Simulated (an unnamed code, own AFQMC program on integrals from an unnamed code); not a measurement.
**CHSi (quartet): AFQMC on the coupled-cluster ladder at angle Si1–C2–H3 = 122.3°, cc-pVDZ**

Aim: compute CHSi (quartet) with auxiliary-field quantum Monte Carlo on the same integrals as coupled cluster, and set the energies side by side.

Computed with the unnamed code, Gaussian basis, and an in-house AFQMC program on its integrals; all values are calculated. Level: cc-pVDZ, frozen cores.

Plan: PBE (unrestricted); r2SCAN (unrestricted); PBE0 (unrestricted); B3LYP (unrestricted); wB97M-V (unrestricted); B2PLYP (unrestricted); CCSD(T) on UHF; CCSDT(Q) on UHF; Phaseless AFQMC, CISD trial on UHF; Phaseless AFQMC, single-determinant trial on UHF; Free-projection AFQMC, CISD trial on UHF; Free-projection AFQMC, CID trial on UHF.

7 further runs of the same task are left out: 7 that didn't finish.

### Step 1. The system

The geometry derives from a PBE0/def2-TZVP stationary point (not a proven minimum). One angle is set to the value named; bond lengths are kept.

3 atoms, charge 0, spin multiplicity 4.

Atoms are counted from 1 here; the program's logs count them from 0.

Bond lengths: Si1–C2 1.893 Å, C2–H3 1.096 Å. Angles: Si1–C2–H3 122.3°.

### Step 2. PBE (unrestricted)

in.yaml reads:

```yaml
crystal:
  periodic: [false, false, false]
  atoms:
    - {symbol: Si, position_ang: [0.000000, 0.086925, 0.608003]}
    - {symbol: C, position_ang: [0.000000, -0.250018, -1.254288]}
    - {symbol: H, position_ang: [0.000000, 0.557142, -1.995354]}
basis:
  gaussian: {orbitals: cc-pVDZ}
magnetization: {spin_polarized: true, initial_magnetization: 3}
hamiltonian: {xc: {name: PBE}}
output: {orbitals: {seedname: orbitals}}
```

On the command line:

```
$ dft run in.yaml --threads 1 --pin off --events-out ev --progress --plain --max-ram 1382MiB
```

The program printed:

```text
Functional definition: PBE
  name "PBE"
  cite "Perdew, Burke & Ernzerhof, Phys. Rev. Lett. 77, 3865 (1996) doi:10.1103/PhysRevLett.77.3865"
  parent pbe
  parameter kappa = 0.804
  parameter beta = 0.06672455060314922
  exchange = pbe_x(kappa = kappa, mu = beta*pi^2/3)
  correlation = pbe_c(beta = beta)
362 factors; integrals over basis functions are off by at most 6.8e-4 eV
mean field evaluation 1: about -8914.4305 eV, gradient 2.6e1 eV
mean field evaluation 2: about -8894.2952 eV, gradient 5.2e1 eV
mean field evaluation 4: about -8919.0056 eV, gradient 3.5e0 eV
mean field evaluation 8: about -8919.1346 eV, gradient 4.1e-2 eV
mean field evaluation 16: about -8919.1346 eV, gradient 1.1e-5 eV
mean field evaluation 32: about -8918.7063 eV, gradient 1.5e-1 eV
mean field evaluation 64: about -8918.8257 eV, gradient 2.5e0 eV
mean field -8919.13461476 eV, -327.7721514857 hartree, gradient 1.1e-5 eV, S^2 3.755795; 8 other end points of the search recorded, 0 dependent functions left out
reference -8919.13463964 eV, -327.7721524001 hartree; 12, 9 occupied and 25, 28 virtual orbitals, 362 factors
Total energy: -8919.13463964 eV, -327.7721524001 hartree
```

Run time: 2.6 s. Hardware: 1 thread of Arm Neoverse V2, shared host.

From the report: ⟨S²⟩ of the determinant 3.756 (pure quartet: 3.75).

### Step 3. r2SCAN (unrestricted)

Changes to in.yaml since step 2:

```diff
@@ -9,3 +9,2 @@
 magnetization: {spin_polarized: true, initial_magnetization: 3}
-hamiltonian: {xc: {name: PBE}}
-output: {orbitals: {seedname: orbitals}}
+hamiltonian: {xc: {name: r2SCAN}}
```

The command is unchanged.

The program printed, cut to the lines that bear on the results:

```text
Functional definition: r2SCAN
  name "r2SCAN"
  cite "Furness, Kaplan, Ning, Perdew & Sun, J. Phys. Chem. Lett. 11, 8208 (2020) doi:10.1021/acs.jpclett.0c02405"
  cite "Furness, Kaplan, Ning, Perdew & Sun, J. Phys. Chem. Lett. 11, 9248 (2020) doi:10.1021/acs.jpclett.0c03077"
  parent r2scan
[...]
362 factors; integrals over basis functions are off by at most 6.8e-4 eV
[...]
mean field -8923.27452243 eV, -327.9242902865 hartree, gradient 1.3e-5 eV, S^2 3.762326; 6 other end points of the search recorded, 0 dependent functions left out
reference -8923.27453085 eV, -327.9242905961 hartree; 12, 9 occupied and 25, 28 virtual orbitals, 362 factors
Total energy: -8923.27453085 eV, -327.9242905961 hartree
```

It took 3.5 s on 1 thread of Arm Neoverse V2, shared host.

From the report: ⟨S²⟩ of the determinant 3.762 (pure quartet: 3.75).

### Step 4. PBE0 (unrestricted)

Changes to in.yaml since step 3:

```diff
@@ -9,2 +9,3 @@
 magnetization: {spin_polarized: true, initial_magnetization: 3}
-hamiltonian: {xc: {name: r2SCAN}}
+hamiltonian: {xc: {name: PBE0}}
+output: {orbitals: {seedname: orbitals}}
```

The command is unchanged.

The program printed, cut to the lines that bear on the results:

```text
Functional definition: PBE0
  name "PBE0"
  cite "Adamo & Barone, J. Chem. Phys. 110, 6158 (1999) doi:10.1063/1.478522"
  cite "Perdew, Burke & Ernzerhof, Phys. Rev. Lett. 77, 3865 (1996) doi:10.1103/PhysRevLett.77.3865"
  parent pbe
[...]
362 factors; integrals over basis functions are off by at most 6.8e-4 eV
[...]
mean field -8920.03315040 eV, -327.8051720616 hartree, gradient 6.2e-6 eV, S^2 3.758067; 2 other end points of the search recorded, 0 dependent functions left out
reference -8920.03316934 eV, -327.8051727578 hartree; 12, 9 occupied and 25, 28 virtual orbitals, 362 factors
Total energy: -8920.03316934 eV, -327.8051727578 hartree
```

Run time: 1.1 s. Hardware: 1 thread of Arm Neoverse V2, shared host.

From the report: ⟨S²⟩ of the determinant 3.758 (pure quartet: 3.75).

### Step 5. B3LYP (unrestricted)

Changes to in.yaml since step 4:

```diff
@@ -9,3 +9,2 @@
 magnetization: {spin_polarized: true, initial_magnetization: 3}
-hamiltonian: {xc: {name: PBE0}}
-output: {orbitals: {seedname: orbitals}}
+hamiltonian: {xc: {name: B3LYP}}
```

The command is unchanged.

The program printed, cut to the lines that bear on the results:

```text
Functional definition: B3LYP
  name "B3LYP"
  cite "Stephens, Devlin, Chabalowski & Frisch, J. Phys. Chem. 98, 11623 (1994) doi:10.1021/j100096a001"
  cite "Becke, Phys. Rev. A 38, 3098 (1988) doi:10.1103/PhysRevA.38.3098"
  cite "Lee, Yang & Parr, Phys. Rev. B 37, 785 (1988) doi:10.1103/PhysRevB.37.785"
  cite "Vosko, Wilk & Nusair, Can. J. Phys. 58, 1200 (1980) doi:10.1139/p80-159"
[...]
362 factors; integrals over basis functions are off by at most 6.8e-4 eV
[...]
mean field -8925.17875763 eV, -327.9942696394 hartree, gradient 9.2e-6 eV, S^2 3.755913; 1 other end points of the search recorded, 0 dependent functions left out
reference -8925.17892089 eV, -327.9942756393 hartree; 12, 9 occupied and 25, 28 virtual orbitals, 362 factors
Total energy: -8925.17892089 eV, -327.9942756393 hartree
```

Wall time 1 s (1 thread of Arm Neoverse V2, shared host).

From the report: ⟨S²⟩ of the determinant 3.756 (pure quartet: 3.75).

### Step 6. wB97M-V (unrestricted)

Changes to in.yaml since step 5:

```diff
@@ -9,2 +9,3 @@
 magnetization: {spin_polarized: true, initial_magnetization: 3}
-hamiltonian: {xc: {name: B3LYP}}
+hamiltonian: {xc: {name: wB97M-V}}
+output: {orbitals: {seedname: orbitals}}
```

Same command.

The program printed, cut to the lines that bear on the results:

```text
Functional definition: wB97M-V
  name "wB97M-V"
  cite "Mardirossian & Head-Gordon, J. Chem. Phys. 144, 214110 (2016) doi:10.1063/1.4952647"
  cite "Becke, J. Chem. Phys. 107, 8554 (1997) doi:10.1063/1.475007"
  cite "Vydrov & Van Voorhis, J. Chem. Phys. 133, 244103 (2010) doi:10.1063/1.3521275"
  # Of w^i u^j: cxij and so on, Table III.
[...]
  gx(w, u) = 1 - cx + cx01*u + cx10*w
  gss(w, u) = css00 + css04*u^4 + css10*w + css20*w^2 + css43*w^4*u^3
  gos(w, u) = cos00 + cos10*w + (cos20 + cos21*u)*w^2 + (cos60 + cos61*u)*w^6
[...]
      + integral(e_c_pw_mod_opposite_spin*gos(b97_w_opposite, b97_u_opposite)) + vv10(b, c)
362 factors; integrals over basis functions are off by at most 6.8e-4 eV
122 factors; integrals over basis functions are off by at most 8.6e-6 eV
[...]
mean field -8923.58020469 eV, -327.9355239023 hartree, gradient 1.2e-5 eV, S^2 3.753596; 1 other end points of the search recorded, 0 dependent functions left out
reference -8923.58023186 eV, -327.9355249008 hartree; 12, 9 occupied and 25, 28 virtual orbitals, 362 factors
Total energy: -8923.58023186 eV, -327.9355249008 hartree
```

It took 4.3 s on 1 thread of Arm Neoverse V2, shared host.

From the report: ⟨S²⟩ of the determinant 3.754 (pure quartet: 3.75).

### Step 7. B2PLYP (unrestricted)

Changes to in.yaml since step 6:

```diff
@@ -9,3 +9,3 @@
 magnetization: {spin_polarized: true, initial_magnetization: 3}
-hamiltonian: {xc: {name: wB97M-V}}
-output: {orbitals: {seedname: orbitals}}
+hamiltonian: {xc: {name: B2PLYP}}
+correlation: {electrons: outside_noble_gas}
```

Same command.

The program printed, cut to the lines that bear on the results:

```text
Functional definition: B2PLYP
  name "B2PLYP"
  cite "Grimme, J. Chem. Phys. 124, 034108 (2006) doi:10.1063/1.2148954"
  cite "Becke, Phys. Rev. A 38, 3098 (1988) doi:10.1103/PhysRevA.38.3098"
  cite "Lee, Yang & Parr, Phys. Rev. B 37, 785 (1988) doi:10.1103/PhysRevB.37.785"
[...]
362 factors; integrals over basis functions are off by at most 6.8e-4 eV
[...]
mean field -8918.69241791 eV, -327.7559010515 hartree, gradient 7.0e-6 eV, S^2 3.761152; 4 other end points of the search recorded, 0 dependent functions left out
6 core orbitals not correlated: weight in the atoms' cores, before any rotation towards them, 1.000 or more for the frozen orbitals, at most 0.000 for the correlated occupied ones
reference -8918.69252266 eV, -327.7559049008 hartree; 6, 3 occupied and 25, 28 virtual orbitals, 362 factors
second order -5.03110040 eV of doubles, -0.00000000 eV of singles
Total energy: -8920.05091977 eV, -327.8058250737 hartree
```

Wall time 1.5 s (1 thread of Arm Neoverse V2, shared host).

From the report: ⟨S²⟩ of the determinant 3.761 (pure quartet: 3.75).

### Step 8. CCSD(T) on UHF

Changes to in.yaml since step 7:

```diff
@@ -9,3 +9,2 @@
 magnetization: {spin_polarized: true, initial_magnetization: 3}
-hamiltonian: {xc: {name: B2PLYP}}
-correlation: {electrons: outside_noble_gas}
+correlation: {method: ccsd_t, electrons: outside_noble_gas, hamiltonian_folder: ham}
```

Launched as before.

The program printed, cut to the lines that bear on the results:

```text
Functional definition: HF
  name "HF"
  cite "Fock, Z. Phys. 61, 126 (1930) doi:10.1007/BF01340294"
  parent pbe
[...]
362 factors; integrals over basis functions are off by at most 6.8e-4 eV
[...]
mean field -8904.09241960 eV, -327.2193610097 hartree, gradient 2.0e-6 eV, S^2 3.778977; 14 other end points of the search recorded, 0 dependent functions left out
determinant -8904.09241960 eV, -327.2193610097 hartree, with singles and doubles -8908.93440649 eV, -327.3973007460 hartree
determinant -8903.80449342 eV, -327.2087799176 hartree, with singles and doubles -8908.52308782 eV, -327.3821850636 hartree
determinant -8902.07386927 eV, -327.1451806533 hartree, with singles and doubles -8907.02330574 eV, -327.3270690887 hartree
determinant -8901.98309672 eV, -327.1418448237 hartree, with singles and doubles -8907.04012806 eV, -327.3276872976 hartree
[...]
determinant -8900.94112293 eV, -327.1035529931 hartree, with singles and doubles -8906.31996956 eV, -327.3012219610 hartree
determinant -8900.72204262 eV, -327.0955019400 hartree, with singles and doubles -8905.71305850 eV, -327.2789183906 hartree
determinant -8904.09241960 eV, -327.2193610097 hartree, with singles and doubles -8908.93809609 eV, -327.3974363361 hartree
determinant -8903.80449342 eV, -327.2087799176 hartree, with singles and doubles -8908.52925502 eV, -327.3824117039 hartree
6 core orbitals not correlated: weight in the atoms' cores, before any rotation towards them, 1.000 or more for the frozen orbitals, at most 0.000 for the correlated occupied ones
reference -8904.09241960 eV, -327.2193610097 hartree; 6, 3 occupied and 25, 28 virtual orbitals, 362 factors
second order -3.86199941 eV of doubles, -0.00000000 eV of singles
cycle   1  -4.84567746 eV  change   -9.7e-7 eV  update   2.8e-6
perturbative correction -0.14278803 eV, -0.0052473633 hartree
Total energy: -8909.08088509 eV, -327.4026837351 hartree
```

Run time: 2.4 s. Hardware: 1 thread of Arm Neoverse V2, shared host.

From the report: ⟨S²⟩ of the determinant 3.779 (pure quartet: 3.75); correlation -4.9885 eV; T1 0.033; largest double amplitude 0.06.

This run also writes the integrals to the folder ham.

### Step 9. CCSDT(Q) on UHF

Changes to in.yaml since step 8:

```diff
@@ -9,2 +9,2 @@
 magnetization: {spin_polarized: true, initial_magnetization: 3}
-correlation: {method: ccsd_t, electrons: outside_noble_gas, hamiltonian_folder: ham}
+correlation: {method: ccsdt_q, electrons: outside_noble_gas}
```

Launched as before.

The program printed, cut to the lines that bear on the results:

```text
Functional definition: HF
  name "HF"
  cite "Fock, Z. Phys. 61, 126 (1930) doi:10.1007/BF01340294"
  parent pbe
[...]
686 factors; integrals over basis functions are off by at most 1.6e-7 eV
[...]
mean field -8904.09245617 eV, -327.2193623537 hartree, gradient 2.0e-6 eV, S^2 3.778977; 14 other end points of the search recorded, 0 dependent functions left out
determinant -8904.09245617 eV, -327.2193623537 hartree, with singles and doubles -8908.93444769 eV, -327.3973022600 hartree
determinant -8903.80453244 eV, -327.2087813517 hartree, with singles and doubles -8908.52312987 eV, -327.3821866090 hartree
determinant -8902.07391241 eV, -327.1451822387 hartree, with singles and doubles -8907.02333116 eV, -327.3270700230 hartree
determinant -8901.98313726 eV, -327.1418463136 hartree, with singles and doubles -8907.04015822 eV, -327.3276884059 hartree
[...]
determinant -8900.72209043 eV, -327.0955036973 hartree, with singles and doubles -8905.71310661 eV, -327.2789201586 hartree
determinant -8904.09245617 eV, -327.2193623537 hartree, with singles and doubles -8908.93813732 eV, -327.3974378512 hartree
determinant -8903.80453244 eV, -327.2087813517 hartree, with singles and doubles -8908.52929742 eV, -327.3824132621 hartree
6 core orbitals not correlated: weight in the atoms' cores, before any rotation towards them, 1.000 or more for the frozen orbitals, at most 0.000 for the correlated occupied ones
reference -8904.09245617 eV, -327.2193623537 hartree; 6, 3 occupied and 25, 28 virtual orbitals, 686 factors
second order -3.86201313 eV of doubles, -0.00000000 eV of singles
cycle   1  -4.50929252 eV  change   -6.5e-1 eV  update   8.0e-2
[...]
cycle  21  -5.02769900 eV  change    7.4e-7 eV  update   5.5e-7
perturbative correction -0.00965685 eV, -0.0003548828 hartree
Total energy: -8909.12981202 eV, -327.4044817668 hartree
```

Wall time 10 s (1 thread of Arm Neoverse V2, shared host).

From the report: ⟨S²⟩ of the determinant 3.779 (pure quartet: 3.75); correlation -5.0374 eV; T1 0.038; largest double amplitude 0.07.

(Continued in part 2 of 2.)
